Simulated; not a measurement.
**Question.** MgF$_{2}$ (rutile, P4_2/mnm) is relaxed with PBEsol (plane waves, PAW). What lattice parameters of the conventional cell result?

**Answer.** a = 4.639 Å, c = 3.062 Å.

These are the values of the symmetrised cell.

**Question.** Give the free coordinates with the occupied sites.

**Answer.** In one choice of origin and axes:

| atom | site | symmetry | x | y | z |
|---|---|---|---|---|---|
| Mg | 2a | m.mm | 0.0000 | 0.0000 | 0.0000 |
| F | 4f | m.2m | 0.3034 | 0.3034 | 0.0000 |

**Question.** Is it a metal or does it have a gap at this level?

**Answer.** A gap of 6.89 eV, direct.

Measured, for comparison: gap (eV) 12.40 [temperature not stated; as given in Andrés Aguado, Andrés Ayuela, José M. López et al., Journal of the Physical Society of Japan (1999), arXiv:cond-mat/9901145] against 6.89. The calculation is for a static lattice.

Before symmetrising, the PBEsol cell is very slightly orthorhombic (Pnnm, a = 4.638 Å, b = 4.640 Å).

Potentials: the later of the program's two PAW sets.
